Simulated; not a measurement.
# NH (singlet): inputs that go wrong at distance N1–H2 = 0.916 Å

1 input is run for NH (singlet) as typed; the log has to tell whether the result can be used and what must change.

Computed with an electronic-structure code, Gaussian basis. Level: the settings change from run to run.

## 1. The geometry

The geometry derives from a PBE0/def2-TZVP stationary point (not a proven minimum). One bond is set to the value named and the two fragments are kept rigid.

2 atoms, charge 0, spin multiplicity 1.

Atoms are counted from 1 here; the program's logs count them from 0.

Bond lengths: N1–H2 0.916 Å.

## 2. Try 1

File in.yaml:

```yaml
crystal:
  periodic: [false, false, false]
  atoms:
    - {symbol: N, position_ang: [0.000000, 0.000000, 0.000000]}
    - {symbol: H, position_ang: [0.000000, 0.000000, 0.916000]}
basis:
  gaussian: {orbitals: aug-cc-pVDZ}
magnetization: {spin_polarized: false, initial_magnetization: 4}
correlation: {method: ccsdt_q_b, electrons: outside_noble_gas}
output: {forces: true}
```

Launch:

```bash
$ dft run in.yaml --threads 1 --pin off --events-out ev --progress --plain --max-ram 2393MiB
```

Standard output:

```text
Functional definition: HF
  name "HF"
  cite "Fock, Z. Phys. 61, 126 (1930) doi:10.1007/BF01340294"
  parent pbe
  exchange = exact_x
  correlation = 0
508 factors; integrals over basis functions are off by at most 9.2e-8 eV
mean field evaluation 1: about -1484.4837 eV, gradient 2.0e1 eV
mean field evaluation 2: about -1484.4847 eV, gradient 2.0e1 eV
mean field evaluation 4: about -1487.4204 eV, gradient 1.8e0 eV
mean field evaluation 8: about -1487.4694 eV, gradient 1.5e-3 eV
mean field evaluation 16: about -1487.4177 eV, gradient 1.8e0 eV
mean field evaluation 32: about -1485.3359 eV, gradient 8.6e-4 eV
mean field evaluation 64: about -1485.1083 eV, gradient 1.4e-2 eV
mean field -1487.46939840 eV, -54.6634921484 hartree, gradient 1.5e-6 eV, S^2 6.000000; 2 other end points of the search recorded, 0 dependent functions left out
mean field evaluation 96: about -1487.5371 eV, gradient 1.7e-1 eV
determinant -1487.46939840 eV, -54.6634921484 hartree, with singles and doubles -1489.94685698 eV, -54.7545370718 hartree
determinant -1485.33594314 eV, -54.5850891136 hartree, with singles and doubles -1487.69558550 eV, -54.6718043709 hartree
determinant -1485.10828747 eV, -54.5767229221 hartree, with singles and doubles -1487.43780992 eV, -54.6623312929 hartree
1 core orbitals not correlated: weight in the atoms' cores, before any rotation towards them, 1.000 or more for the frozen orbitals, at most 0.000 for the correlated occupied ones
reference -1487.46939840 eV, -54.6634921484 hartree; 5, 1 occupied and 26, 30 virtual orbitals, 508 factors
second order -1.99303373 eV of doubles, -0.04733501 eV of singles
cycle   1  -2.37734220 eV  change   -3.4e-1 eV  update   4.2e-2
cycle   2  -2.55253791 eV  change   -1.8e-1 eV  update   2.2e-2
cycle   3  -2.56554813 eV  change   -1.3e-2 eV  update   9.5e-3
cycle   4  -2.56412544 eV  change    1.4e-3 eV  update   3.5e-3
cycle   5  -2.56409916 eV  change    2.6e-5 eV  update   1.7e-3
cycle   6  -2.56533591 eV  change   -1.2e-3 eV  update   6.7e-4
cycle   7  -2.56554100 eV  change   -2.1e-4 eV  update   2.0e-4
cycle   8  -2.56537493 eV  change    1.7e-4 eV  update   6.1e-5
cycle   9  -2.56536141 eV  change    1.4e-5 eV  update   1.8e-5
cycle  10  -2.56537386 eV  change   -1.2e-5 eV  update   6.0e-6
cycle  11  -2.56537537 eV  change   -1.5e-6 eV  update   2.3e-6
cycle  12  -2.56537408 eV  change    1.3e-6 eV  update   8.5e-7
cycle  13  -2.56537350 eV  change    5.8e-7 eV  update   2.6e-7
perturbative correction -0.00079395 eV, -0.0000291771 hartree
the calculation of the forces begins
Total energy: -1490.03556585 eV, -54.7577970627 hartree
Atom 0 at     0.000000     0.000000     0.000000 Å, force    -0.000000     0.000000   -11.519904 eV/Å
Atom 1 at     0.000000     0.000000     0.916000 Å, force     0.000000    -0.000000    11.519904 eV/Å
Dipole moment:     0.000000    -0.000000    -0.711278 e Å
```

Wall time 17 s (1 thread of Arm Neoverse V1, shared host); peak memory 0.32 GiB.

Diagnosis: The run converged, which proves nothing about the input. Far too many unpaired electrons are asked for. Its energy belongs to the state of multiplicity 5, not to the singlet that was meant. Cure: set initial_magnetization to that of the wanted state.

## 3. Summary

```
try                           level      ended                                          cause  time
  1  CCSDT(Q)/B on ROHF/aug-cc-pVDZ  converged  far too many unpaired electrons are asked for  17 s
```

1 converged. The input that converges on a wrong geometry or spin is the dangerous one: no error points at it, so geometry and ⟨S²⟩ have to be checked.
